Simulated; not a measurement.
# NH2O (quartet): one geometry, many settings at distance O1–H3 along a hydrogen transfer = 1.198 Å

Aim: run NH2O (quartet) at one geometry under a spread of methods and options, and see what each costs and gives.

Method: the settings change from run to run; program: unnamed code, Gaussian basis.

8 further runs of the same task are left out: 8 that didn't finish.

## Step 1: The geometry

The geometry derives from fragments relaxed apart (PBE0/def2-TZVP) and kept rigid, so it is no stationary point. A hydrogen atom is moved between rigid fragments.

4 atoms, charge 0, spin multiplicity 4.

Atoms are counted from 1 here; the program's logs count them from 0.

Bond lengths: O1–H2 0.960 Å, O1–H3 1.198 Å. Angles: H2–O1–H3 105.1°.

## Step 2: CASCI(5,6)/6-31G

in.yaml

```yaml
crystal:
  periodic: [false, false, false]
  atoms:
    - {symbol: O, position_ang: [-1.147879, -0.029165, 0.000000]}
    - {symbol: H, position_ang: [-1.397188, 0.897410, 0.000000]}
    - {symbol: H, position_ang: [0.050121, -0.029165, 0.000000]}
    - {symbol: N, position_ang: [1.408121, -0.029165, 0.000000]}
basis:
  gaussian: {orbitals: 6-31G}
magnetization: {spin_polarized: false, initial_magnetization: 3}
correlation: {active_space: {window: {electrons: 5, orbitals: 6}, fixed_orbitals: true}}
scf: {lower_state_search: off}
output: {forces: true}
```

Started as:

```bash
$ dft run in.yaml --threads 1 --pin off --events-out ev --progress --plain --max-ram 2393MiB
```

The log of the run:

```text
Functional definition: HF
  name "HF"
  cite "Fock, Z. Phys. 61, 126 (1930) doi:10.1007/BF01340294"
  parent pbe
  exchange = exact_x
  correlation = 0
these checks for a lower state are left out or cut short: starts, cluster_reference, orbital_swaps, neighbouring_geometries, increment
271 factors; integrals over basis functions are off by at most 3.2e-4 eV
mean field evaluation 1: about -3542.5057 eV, gradient 3.2e1 eV
mean field evaluation 2: about -3542.5226 eV, gradient 3.2e1 eV
mean field evaluation 4: about -3544.5277 eV, gradient 1.7e1 eV
mean field evaluation 8: about -3545.5398 eV, gradient 5.2e-1 eV
mean field evaluation 16: about -3545.5604 eV, gradient 8.8e-6 eV
mean field -3545.56044765 eV, -130.2969431841 hartree, gradient 8.8e-6 eV, S^2 3.750000; 0 other end points of the search recorded, 0 dependent functions left out
reference -3545.56044765 eV, -130.2969431841 hartree; 10, 7 occupied and 12, 15 virtual orbitals, 271 factors
state -3545.56998257 eV, -130.2972935859 hartree
the calculation of the forces begins
Total energy: -3545.56998257 eV, -130.2972935859 hartree
Atom 0 at    -1.147879    -0.029165     0.000000 Å, force     5.084690     0.373778    -0.000000 eV/Å
Atom 1 at    -1.397188     0.897410     0.000000 Å, force    -0.189591    -0.221192     0.000000 eV/Å
Atom 2 at     0.050121    -0.029165     0.000000 Å, force    -7.480823    -0.117228     0.000000 eV/Å
Atom 3 at     1.408121    -0.029165     0.000000 Å, force     2.585725    -0.035358    -0.000000 eV/Å
Dipole moment:     0.521242     0.408856     0.000000 e Å
Checks for a lower state left out: starts, cluster_reference, orbital_swaps, neighbouring_geometries, increment
```

Wall time 0.15 s (1 thread of Arm Neoverse V2, shared host).

From the report: 46 determinants; active occupations 2.00, 1.00, 1.00, 1.00, 0.00, 0.00.

## Step 3: MP2 on ROHF/6-31G

Edit in.yaml of step 2 so:

```diff
@@ -10,4 +10,2 @@
 magnetization: {spin_polarized: false, initial_magnetization: 3}
-correlation: {active_space: {window: {electrons: 5, orbitals: 6}, fixed_orbitals: true}}
-scf: {lower_state_search: off}
-output: {forces: true}
+correlation: {method: mp2, electrons: valence}
```

The command is unchanged.

The log of the run, shortened:

```text
Functional definition: HF
  name "HF"
  cite "Fock, Z. Phys. 61, 126 (1930) doi:10.1007/BF01340294"
  parent pbe
[...]
271 factors; integrals over basis functions are off by at most 3.2e-4 eV
[...]
mean field -3545.56044765 eV, -130.2969431841 hartree, gradient 8.8e-6 eV, S^2 3.750000; 2 other end points of the search recorded, 0 dependent functions left out
[...]
2 core orbitals not correlated: weight in the atoms' cores, before any rotation towards them, 1.000 or more for the frozen orbitals, at most 0.000 for the correlated occupied ones
reference -3545.56044765 eV, -130.2969431841 hartree; 8, 5 occupied and 12, 15 virtual orbitals, 271 factors
second order -4.64960540 eV of doubles, -0.10279212 eV of singles
Total energy: -3550.31284517 eV, -130.4715905716 hartree
```

Run time: 0.18 s. Hardware: 1 thread of Arm Neoverse V2, shared host.

## Step 4: CCSD(T) on ROHF/cc-pVDZ

Edit in.yaml of step 3 so:

```diff
@@ -8,4 +8,5 @@
 basis:
-  gaussian: {orbitals: 6-31G}
+  gaussian: {orbitals: cc-pVDZ}
 magnetization: {spin_polarized: false, initial_magnetization: 3}
-correlation: {method: mp2, electrons: valence}
+correlation: {method: ccsd_t, electrons: outside_noble_gas}
+scf: {lower_state_search: off}
```

Launched as before.

The log of the run, shortened:

```text
Functional definition: HF
  name "HF"
  cite "Fock, Z. Phys. 61, 126 (1930) doi:10.1007/BF01340294"
  parent pbe
[...]
354 factors; integrals over basis functions are off by at most 1.4e-3 eV
[...]
mean field -3546.85026256 eV, -130.3443430077 hartree, gradient 8.7e-6 eV, S^2 3.750000; 0 other end points of the search recorded, 0 dependent functions left out
2 core orbitals not correlated: weight in the atoms' cores, before any rotation towards them, 1.000 or more for the frozen orbitals, at most 0.000 for the correlated occupied ones
reference -3546.85026256 eV, -130.3443430077 hartree; 8, 5 occupied and 28, 31 virtual orbitals, 354 factors
second order -7.93638445 eV of doubles, -0.09951791 eV of singles
cycle   1  -8.44516468 eV  change   -4.1e-1 eV  update   6.9e-2
[...]
cycle  12  -8.78484200 eV  change   -1.4e-5 eV  update   1.3e-5
perturbative correction -0.16463610 eV, -0.0060502650 hartree
Total energy: -3555.79974066 eV, -130.6732302616 hartree
Checks for a lower state left out: stability, starts, cluster_reference, orbital_swaps, neighbouring_geometries, increment
```

It took 0.84 s on 1 thread of Arm Neoverse V2, shared host.

From the report: correlation -8.9495 eV; T1 0.032; largest double amplitude 0.05.

## Step 5: CCSD on ROHF/cc-pVDZ

Edit in.yaml of step 4 so:

```diff
@@ -8,5 +8,4 @@
 basis:
-  gaussian: {orbitals: cc-pVDZ}
+  gaussian: {orbitals: cc-pVDZ, point_charges: [{charge: 0.50, position_ang: [5.634, 0.381, -0.619]}]}
 magnetization: {spin_polarized: false, initial_magnetization: 3}
-correlation: {method: ccsd_t, electrons: outside_noble_gas}
-scf: {lower_state_search: off}
+correlation: {method: ccsd, electrons: outside_noble_gas}
```

The command is unchanged.

The log of the run, shortened:

```text
Functional definition: HF
  name "HF"
  cite "Fock, Z. Phys. 61, 126 (1930) doi:10.1007/BF01340294"
  parent pbe
[...]
354 factors; integrals over basis functions are off by at most 1.4e-3 eV
[...]
mean field -3546.75461556 eV, -130.3408280453 hartree, gradient 1.9e-6 eV, S^2 3.750000; 2 other end points of the search recorded, 0 dependent functions left out
[...]
determinant -3546.75461556 eV, -130.3408280453 hartree, with singles and doubles -3555.58421597 eV, -130.6653098755 hartree
determinant -3544.99522262 eV, -130.2761715474 hartree, with singles and doubles -3553.36745940 eV, -130.5838455739 hartree
2 core orbitals not correlated: weight in the atoms' cores, before any rotation towards them, 1.000 or more for the frozen orbitals, at most 0.000 for the correlated occupied ones
reference -3546.75461556 eV, -130.3408280453 hartree; 8, 5 occupied and 28, 31 virtual orbitals, 354 factors
second order -7.96338373 eV of doubles, -0.10874126 eV of singles
cycle   1  -8.83005184 eV  change   -4.5e-4 eV  update   2.4e-3
[...]
cycle   9  -8.83255579 eV  change   -2.5e-7 eV  update   4.3e-6
Total energy: -3555.58717135 eV, -130.6654184836 hartree
```

Run time: 1.2 s. Hardware: 1 thread of Arm Neoverse V2, shared host.

From the report: correlation -8.8326 eV; T1 0.034; largest double amplitude 0.05.

## Step 6: CCSDT on UHF/6-31G

in.yaml

```yaml
crystal:
  periodic: [false, false, false]
  atoms:
    - {symbol: O, position_ang: [-1.147879, -0.029165, 0.000000]}
    - {symbol: H, position_ang: [-1.397188, 0.897410, 0.000000]}
    - {symbol: H, position_ang: [0.050121, -0.029165, 0.000000]}
    - {symbol: N, position_ang: [1.408121, -0.029165, 0.000000]}
basis:
  gaussian: {orbitals: 6-31G}
magnetization: {spin_polarized: true, initial_magnetization: 3}
correlation: {method: ccsdt, electrons: all}
```

Launched as before.

The log of the run, shortened:

```text
Functional definition: HF
  name "HF"
  cite "Fock, Z. Phys. 61, 126 (1930) doi:10.1007/BF01340294"
  parent pbe
[...]
445 factors; integrals over basis functions are off by at most 3.1e-8 eV
[...]
mean field -3545.81400723 eV, -130.3062613265 hartree, gradient 3.1e-6 eV, S^2 3.793244; 4 other end points of the search recorded, 0 dependent functions left out
determinant -3545.81400723 eV, -130.3062613265 hartree, with singles and doubles -3550.85757744 eV, -130.4916091134 hartree
determinant -3543.45450967 eV, -130.2195513907 hartree, with singles and doubles -3548.19565357 eV, -130.3937852152 hartree
reference -3545.81400723 eV, -130.3062613265 hartree; 10, 7 occupied and 12, 15 virtual orbitals, 445 factors
second order -4.57692167 eV of doubles, -0.00000000 eV of singles
cycle   1  -4.75758836 eV  change   -1.8e-1 eV  update   6.3e-2
[...]
cycle  18  -5.11936136 eV  change   -1.3e-6 eV  update   1.3e-6
Total energy: -3550.93336858 eV, -130.4943943863 hartree
```

It took 3.3 s on 1 thread of Arm Neoverse V2, shared host.

From the report: ⟨S²⟩ of the determinant 3.793 (pure quartet: 3.75); correlation -5.1194 eV; T1 0.015; largest double amplitude 0.07.

## Step 7: BCCD on UHF/6-31G

Edit in.yaml of step 6 so:

```diff
@@ -10,2 +10,4 @@
 magnetization: {spin_polarized: true, initial_magnetization: 3}
-correlation: {method: ccsdt, electrons: all}
+hamiltonian: {pseudopotentials: {relativity: scalar}}
+correlation: {method: bccd, electrons: outside_noble_gas}
+accuracy: high
```

Same command.

The log of the run, shortened:

```text
Functional definition: HF
  name "HF"
  cite "Fock, Z. Phys. 61, 126 (1930) doi:10.1007/BF01340294"
  parent pbe
[...]
459 factors; integrals over basis functions are off by at most 3.4e-9 eV
[...]
mean field -3547.89688692 eV, -130.3828057435 hartree, gradient 6.9e-8 eV, S^2 3.793516; 4 other end points of the search recorded, 0 dependent functions left out
determinant -3547.89688692 eV, -130.3828057435 hartree, with singles and doubles -3552.89159514 eV, -130.5663578851 hartree
determinant -3545.54043228 eV, -130.2962076328 hartree, with singles and doubles -3550.23244781 eV, -130.4686360232 hartree
2 core orbitals not correlated: weight in the atoms' cores, before any rotation towards them, 1.000 or more for the frozen orbitals, at most 0.000 for the correlated occupied ones
reference -3547.89688692 eV, -130.3828057435 hartree; 8, 5 occupied and 12, 15 virtual orbitals, 459 factors
second order -4.52287420 eV of doubles, -0.00000000 eV of singles
cycle   1  -4.97999695 eV  change    1.5e-2 eV  update   5.7e-3
[...]
cycle  23  -4.98057501 eV  change  -6.7e-11 eV  update  5.8e-10
Total energy: -3552.87746194 eV, -130.5658384993 hartree
Relativity: scalar
```

Wall time 0.9 s (1 thread of Arm Neoverse V2, shared host).

From the report: ⟨S²⟩ of the determinant 3.794 (pure quartet: 3.75); correlation -4.9806 eV; largest double amplitude 0.07.

## Step 8: BCCD/6-31G

Edit in.yaml of step 7 so:

```diff
@@ -9,4 +9,4 @@
   gaussian: {orbitals: 6-31G}
-magnetization: {spin_polarized: true, initial_magnetization: 3}
-hamiltonian: {pseudopotentials: {relativity: scalar}}
+magnetization: {spin_polarized: false, initial_magnetization: 3}
+hamiltonian: {xc: {name: r2SCAN}}
 correlation: {method: bccd, electrons: outside_noble_gas}
```

Same command.

The log of the run, shortened:

```text
Functional definition: r2SCAN
  name "r2SCAN"
  cite "Furness, Kaplan, Ning, Perdew & Sun, J. Phys. Chem. Lett. 11, 8208 (2020) doi:10.1021/acs.jpclett.0c02405"
  cite "Furness, Kaplan, Ning, Perdew & Sun, J. Phys. Chem. Lett. 11, 9248 (2020) doi:10.1021/acs.jpclett.0c03077"
  parent r2scan
[...]
459 factors; integrals over basis functions are off by at most 3.3e-9 eV
[...]
mean field -3561.28943221 eV, -130.8749727051 hartree, gradient 4.7e-8 eV, S^2 3.750000; 0 other end points of the search recorded, 0 dependent functions left out
[...]
2 core orbitals not correlated: weight in the atoms' cores, before any rotation towards them, 1.000 or more for the frozen orbitals, at most 0.000 for the correlated occupied ones
reference -3544.98911578 eV, -130.2759471250 hartree; 8, 5 occupied and 12, 15 virtual orbitals, 459 factors
second order -5.15192622 eV of doubles, -0.48761249 eV of singles
cycle   1  -5.53152935 eV  change    1.1e-1 eV  update   7.5e-2
[...]
cycle  24  -5.78304573 eV  change  -4.4e-10 eV  update   1.5e-9
Total energy: -3550.77216151 eV, -130.4884701358 hartree
```

It took 4.7 s on 1 thread of Arm Neoverse V2, shared host.

From the report: correlation -5.7830 eV; largest double amplitude 0.07.

## Step 9: BCCD(T)/def2-mTZVP

Edit in.yaml of step 8 so:

```diff
@@ -8,6 +8,7 @@
 basis:
-  gaussian: {orbitals: 6-31G}
+  gaussian: {orbitals: def2-mTZVP}
 magnetization: {spin_polarized: false, initial_magnetization: 3}
-hamiltonian: {xc: {name: r2SCAN}}
-correlation: {method: bccd, electrons: outside_noble_gas}
+hamiltonian: {xc: {name: B3LYP}}
+correlation: {method: bccd_t, electrons: outside_noble_gas}
 accuracy: high
+output: {forces: true}
```

The command is unchanged.

The log of the run, shortened:

```text
Functional definition: B3LYP
  name "B3LYP"
  cite "Stephens, Devlin, Chabalowski & Frisch, J. Phys. Chem. 98, 11623 (1994) doi:10.1021/j100096a001"
  cite "Becke, Phys. Rev. A 38, 3098 (1988) doi:10.1103/PhysRevA.38.3098"
  cite "Lee, Yang & Parr, Phys. Rev. B 37, 785 (1988) doi:10.1103/PhysRevB.37.785"
  cite "Vosko, Wilk & Nusair, Can. J. Phys. 58, 1200 (1980) doi:10.1139/p80-159"
[...]
830 factors; integrals over basis functions are off by at most 3.8e-9 eV
[...]
mean field -3565.34968750 eV, -131.0241843349 hartree, gradient 2.0e-8 eV, S^2 3.750000; 1 other end points of the search recorded, 0 dependent functions left out
[...]
2 core orbitals not correlated: weight in the atoms' cores, before any rotation towards them, 1.000 or more for the frozen orbitals, at most 0.000 for the correlated occupied ones
reference -3547.09519900 eV, -130.3533442558 hartree; 8, 5 occupied and 39, 42 virtual orbitals, 830 factors
second order -9.04424891 eV of doubles, -0.62123685 eV of singles
cycle   1  -9.44555752 eV  change    2.2e-1 eV  update   9.1e-2
[...]
cycle  25  -9.80526015 eV  change   1.1e-10 eV  update   1.6e-9
perturbative correction -0.25908174 eV, -0.0095210784 hartree
[...]
Total energy: -3557.15954089 eV, -130.7232019985 hartree
Atom 0 at    -1.147879    -0.029165     0.000000 Å, force     3.368016    -1.094684    -0.000000 eV/Å
Atom 1 at    -1.397188     0.897410     0.000000 Å, force     0.061578     0.852541     0.000000 eV/Å
Atom 2 at     0.050121    -0.029165     0.000000 Å, force    -4.714656     0.257227     0.000000 eV/Å
Atom 3 at     1.408121    -0.029165     0.000000 Å, force     1.285062    -0.015084    -0.000000 eV/Å
Dipole moment:     0.301769     0.295874    -0.000000 e Å
```

Run time: 27 s. Hardware: 1 thread of Arm Neoverse V2, shared host; peak memory 0.41 GiB.

From the report: correlation -10.0643 eV; largest double amplitude 0.05.

## Step 10: The runs in one table

Where basis and cores are those of an earlier UCCSDT(Q)/cc-pVDZ run (-3555.8405 eV), and the state is the same kind, the miss against it is given.

```
                                       level         correlated  functions  energy (eV)  from UCCSDT(Q) (meV)    time
                            CASCI(5,6)/6-31G                            22   -3545.5700                        0.15 s
                           MP2 on ROHF/6-31G            valence         22   -3550.3128                        0.18 s
                     CCSD(T) on ROHF/cc-pVDZ  outside noble gas         38   -3555.7997                  40.8  0.84 s
CCSD on ROHF/cc-pVDZ (beside a point charge)  outside noble gas         38   -3555.5872                         1.2 s
                          CCSDT on UHF/6-31G                all         22   -3550.9334                         3.3 s
          BCCD on UHF/6-31G (relativity set)  outside noble gas         22   -3552.8775                         0.9 s
             BCCD/6-31G (on r2SCAN orbitals)  outside noble gas         22   -3550.7722                         4.7 s
      BCCD(T)/def2-mTZVP (on B3LYP orbitals)  outside noble gas         49   -3557.1595                          27 s
```

## Step 11: Results

| quantity | value |
| --- | --- |
| runs | 8 |
| quickest | CASCI(5,6)/6-31G, 0.15 s |
| slowest | BCCD(T)/def2-mTZVP (on B3LYP orbitals), 27 s |

What this shows: Total energies in different bases, with other cores or another treatment of relativity can't be set against each other. BCCD(T)/def2-mTZVP (on B3LYP orbitals) took 180 times as long as CASCI(5,6)/6-31G; the jobs differ in more than the method.
